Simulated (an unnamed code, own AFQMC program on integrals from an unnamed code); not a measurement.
# CH3S (doublet): quantum Monte Carlo beside coupled cluster as a free ligand, def2-SVP, part 2 of 2

unnamed code, Gaussian basis, and an in-house AFQMC program on its integrals; all values are calculated; def2-SVP, frozen cores.

## Step 9: B2PLYP (unrestricted)

Input file in.yaml:

```yaml
crystal:
  periodic: [false, false, false]
  atoms:
    - {symbol: C, position_ang: [0.431754, 1.344156, 0.690680]}
    - {symbol: S, position_ang: [1.137654, 0.472349, -0.701807]}
    - {symbol: H, position_ang: [-0.620095, 1.558678, 0.428994]}
    - {symbol: H, position_ang: [0.928549, 2.308418, 0.875864]}
    - {symbol: H, position_ang: [0.425338, 0.732398, 1.605269]}
basis:
  gaussian: {orbitals: def2-SVP}
magnetization: {spin_polarized: true, initial_magnetization: 1}
hamiltonian: {xc: {name: B2PLYP}}
correlation: {electrons: outside_noble_gas}
```

The run is started by

```console
dft run in.yaml --threads 1 --pin off --events-out ev --progress --plain --max-ram 5120MiB --backend cpu
```

Output (excerpt; [...] marks lines left out):

```text
Functional definition: B2PLYP
  name "B2PLYP"
  cite "Grimme, J. Chem. Phys. 124, 034108 (2006) doi:10.1063/1.2148954"
  cite "Becke, Phys. Rev. A 38, 3098 (1988) doi:10.1103/PhysRevA.38.3098"
  cite "Lee, Yang & Parr, Phys. Rev. B 37, 785 (1988) doi:10.1103/PhysRevB.37.785"
[...]
462 factors; integrals over basis functions are off by at most 1.2e-3 eV
[...]
mean field -11908.39056024 eV, -437.6252812918 hartree, gradient 5.7e-6 eV, S^2 0.754681; 2 other end points of the search recorded, 0 dependent functions left out
6 core orbitals not correlated: weight in the atoms' cores, before any rotation towards them, 1.000 or more for the frozen orbitals, at most 0.000 for the correlated occupied ones
reference -11908.39066669 eV, -437.6252852038 hartree; 7, 6 occupied and 34, 35 virtual orbitals, 462 factors
second order -8.43296510 eV of doubles, -0.00000000 eV of singles
Total energy: -11910.66756727 eV, -437.7089597567 hartree
```

Run time: 2.5 s. Hardware: 1 thread of AMD EPYC 7R13 (Zen 3), shared host; peak memory 1.8 GiB.

From the report: ⟨S²⟩ of the determinant 0.755 (pure doublet: 0.75).

## Step 10: Phaseless AFQMC, CISD trial on UHF

It reads the integrals that the CCSD(T) run on this determinant wrote.

The run is started by

```console
afqmc ham --method phaseless --trial cisd --walkers 4000 --populations 20 --least-time 60 --time-step 0.005 --steps-per-block 50 --equilibration-blocks 28 --max-blocks 4000 --target-error 0.00013 --factor-cut 1e-05 --start spin_pure --seed 3935 --release-times 0.24,0.5,1,1.5 --release-step 0.02 --release-every 3 --taylor-order 6
```

Output:

```text
orbitals 41  electrons 7 6  factors 319 of 462
reference energy -436.96277751 Eh
CCSD correlation -0.28598583 Eh in 10 cycles, weight of the determinant in the CISD state 0.8879
energy of the start -437.248441 Eh
 block  time / (1/Eh)  mean weight  energy / Eh
     1     0.250  1.0001  -437.244325
     2     0.500  0.9997  -437.247448
     3     0.750  1.0001  -437.250280
     4     1.000  0.9998  -437.252160
     5     1.250  1.0002  -437.253148
     6     1.500  1.0000  -437.254649
     7     1.750  0.9997  -437.254517
     8     2.000  0.9998  -437.255358
     9     2.250  0.9999  -437.255884
    10     2.500  1.0000  -437.256234
    11     2.750  1.0003  -437.256560
    13     3.250  1.0002  -437.255868
    15     3.750  1.0001  -437.256354
    17     4.250  0.9999  -437.256624
    19     4.750  0.9996  -437.256350
    21     5.250  1.0001  -437.256719
    23     5.750  1.0002  -437.257431
    25     6.250  1.0002  -437.256593
    27     6.750  1.0000  -437.256564
    29     7.250  0.9996  -437.257277
    31     7.750  0.9998  -437.256731
    33     8.250  1.0000  -437.256829
    35     8.750  0.9997  -437.257090
    37     9.250  0.9998  -437.257169
    39     9.750  1.0002  -437.257831
    41    10.250  0.9997  -437.256822
    43    10.750  1.0001  -437.256859
    45    11.250  1.0002  -437.257172
    47    11.750  1.0001  -437.256362
    49    12.250  1.0000  -437.256851
    51    12.750  1.0004  -437.256507
    53    13.250  1.0002  -437.256790
    55    13.750  1.0004  -437.257044
    57    14.250  0.9999  -437.256974
    59    14.750  1.0002  -437.257850
    61    15.250  1.0000  -437.256158
    63    15.750  0.9997  -437.256940
    65    16.250  0.9998  -437.257087
    67    16.750  1.0000  -437.256264
    69    17.250  1.0001  -437.257007
    71    17.750  1.0000  -437.257007
    73    18.250  1.0000  -437.257624
    75    18.750  1.0001  -437.257083
    77    19.250  0.9998  -437.256373
    79    19.750  0.9996  -437.257104
    81    20.250  0.9997  -437.256417
    83    20.750  0.9997  -437.257009
    85    21.250  1.0000  -437.256676
    87    21.750  1.0001  -437.255989
error from the spread of 20 populations
released: time / (1/Eh)  energy / Eh  error  mean overlap
  0.24  -437.256835  0.000089  0.9972
  0.50  -437.256830  0.000074  0.9987
  1.00  -437.257031  0.000093  0.9937
  1.50  -437.256938  0.000085  0.9949
energy -437.256839 +/- 0.000117 Eh
```

Energy -11898.3647 ± 0.0032 eV. Caveats: constraint bias not in the error.

## Step 11: Phaseless AFQMC, single-determinant trial on UHF

It reads the integrals that the CCSD(T) run on this determinant wrote.

The run is started by

```console
afqmc ham --method phaseless --trial hf --walkers 4000 --populations 20 --least-time 40 --time-step 0.005 --steps-per-block 20 --equilibration-blocks 112 --max-blocks 4000 --target-error 0.00063 --factor-cut 1e-05 --start spin_pure --seed 5776 --taylor-order 6
```

Output:

```text
orbitals 41  electrons 7 6  factors 319 of 462
reference energy -436.96277751 Eh
CCSD correlation -0.28598583 Eh in 10 cycles, weight of the determinant in the CISD state 0.8879
energy of the start -436.962930 Eh
 block  time / (1/Eh)  mean weight  energy / Eh
     1     0.100  1.0014  -437.029826
     2     0.200  1.0019  -437.078395
     3     0.300  1.0020  -437.117380
     4     0.400  1.0017  -437.146800
     5     0.500  1.0017  -437.169525
     6     0.600  1.0014  -437.186730
     7     0.700  1.0014  -437.201186
     8     0.800  1.0011  -437.210075
     9     0.900  1.0008  -437.217970
    10     1.000  1.0008  -437.224737
    13     1.300  1.0001  -437.237824
    19     1.900  1.0003  -437.253143
    25     2.500  1.0002  -437.257407
    31     3.100  0.9996  -437.260428
    37     3.700  1.0003  -437.253905
    43     4.300  1.0002  -437.253685
    49     4.900  1.0002  -437.258221
    55     5.500  1.0000  -437.257738
    61     6.100  1.0000  -437.256852
    67     6.700  1.0002  -437.261101
    73     7.300  1.0003  -437.263301
    79     7.900  0.9998  -437.260460
    85     8.500  0.9999  -437.256073
    91     9.100  1.0007  -437.254674
    97     9.700  0.9997  -437.256996
   103    10.300  0.9998  -437.256288
   109    10.900  1.0000  -437.251841
   115    11.500  1.0001  -437.255690
   121    12.100  0.9996  -437.254448
   127    12.700  1.0000  -437.254154
   133    13.300  0.9997  -437.256023
   139    13.900  0.9998  -437.258777
   145    14.500  0.9997  -437.254137
   151    15.100  1.0001  -437.256308
   157    15.700  1.0000  -437.254299
   163    16.300  1.0002  -437.256529
   169    16.900  1.0000  -437.257394
   175    17.500  0.9995  -437.255214
   181    18.100  0.9998  -437.257486
   187    18.700  0.9995  -437.257092
   193    19.300  0.9997  -437.253652
   199    19.900  0.9999  -437.254232
   205    20.500  0.9997  -437.251964
   211    21.100  1.0004  -437.256175
   217    21.700  1.0000  -437.254883
   223    22.300  1.0000  -437.256989
   229    22.900  1.0003  -437.261266
   235    23.500  0.9999  -437.256419
   241    24.100  1.0005  -437.265010
   247    24.700  1.0001  -437.262249
   253    25.300  0.9998  -437.257717
   259    25.900  1.0002  -437.256500
   265    26.500  1.0001  -437.262760
   271    27.100  1.0003  -437.254866
error from the spread of 20 populations
energy -437.256627 +/- 0.000624 Eh
```

Hardware: 1 × NVIDIA H100 80GB HBM3 with 2 threads of AMD EPYC 7R13 (Zen 3), shared host.

Energy -11898.3590 ± 0.0170 eV. Caveats: constraint bias not in the error.

## Step 12: Free-projection AFQMC, CISD trial on UHF

It reads the integrals that the CCSD(T) run on this determinant wrote.

The run is started by

```console
afqmc ham --method free --trial cisd --walkers 4000 --time-step 0.03 --max-blocks 4000 --target-error 0.00025 --factor-cut 1e-05 --seed 9625 --times 0,0.21,0.42,0.81,1.2,1.8,2.4,3 --taylor-order 8
```

Output:

```text
orbitals 41  electrons 7 6  factors 319 of 462
reference energy -436.96277751 Eh
CCSD correlation -0.28598583 Eh in 10 cycles, weight of the determinant in the CISD state 0.8879
repeat  energy at the last time / Eh  error
    10  -437.257166  0.000155
    20  -437.256956  0.000143
    30  -437.257010  0.000111
time / (1/Eh)  energy / Eh  error  mean overlap
  0.00  -437.248797  0.000038  1.1265
  0.21  -437.253067  0.000045  1.1277
  0.42  -437.254979  0.000050  1.1251
  0.81  -437.256347  0.000065  1.1213
  1.20  -437.256690  0.000083  1.1232
  1.80  -437.256844  0.000083  1.1277
  2.40  -437.257067  0.000101  1.1292
  3.00  -437.257022  0.000108  1.1365
energy -437.257022 +/- 0.000108 Eh
```

Hardware: 1 × NVIDIA H100 80GB HBM3 with 2 threads of AMD EPYC 7R13 (Zen 3), shared host.

Energy -11898.3697 ± 0.0029 eV. Caveats: remainder of the start not in the error.

## Step 13: AFQMC on the ladder

On the UHF determinant, counted from CCSDT(Q) (a yardstick, not exact):

| level | energy (eV) | from CCSDT(Q) (meV) | statistical error (meV) |
| --- | --- | --- | --- |
| HF | -11890.3629 | +8006.1 |  |
| MP2 | -11897.2300 | +1139.0 |  |
| CCSD | -11898.1450 | +224.0 |  |
| CCSD(T) | -11898.3393 | +29.7 |  |
| CCSDT(Q) | -11898.3690 | 0.0 |  |
| Phaseless AFQMC, CISD trial, step 0.005, 4000 walkers | -11898.3647 | +4.3 | 3.2 |
| Phaseless AFQMC, single-determinant trial, step 0.005, 4000 walkers | -11898.3590 | +10.1 | 17.0 |
| Free-projection AFQMC, CISD trial, step 0.03, 4000 walkers | -11898.3697 | -0.7 | 2.9 |

The functionals' totals stand on their own zeros and serve differences with other points: PBE -11909.534 eV; r2SCAN -11914.407 eV; PBE0 -11910.729 eV; B3LYP -11916.407 eV; wB97M-V -11914.417 eV; B2PLYP -11910.668 eV.

## Step 14: Summary of results

This closing draws on all 2 parts.

| quantity | value |
| --- | --- |
| CCSD(T) on UHF from CCSDT(Q) | +29.7 meV |
| Phaseless AFQMC, CISD trial on UHF from CCSDT(Q) | +4.3 ± 3.2 meV |
| Phaseless AFQMC, single-determinant trial on UHF from CCSDT(Q) | +10.1 ± 17.0 meV |
| Free-projection AFQMC, CISD trial on UHF from CCSDT(Q) | -0.7 ± 2.9 meV |

What this shows: On UHF the phaseless walk with the CISD trial lies +4.3 meV from CCSDT(Q), within three error bars. Free projection has no constraint; at the last time it gives -0.7 ± 2.9 meV, and from a start that isn't spin pure other spins can mix in. Error bars are statistical and leave out the constraint, the time step and what remains of the start.
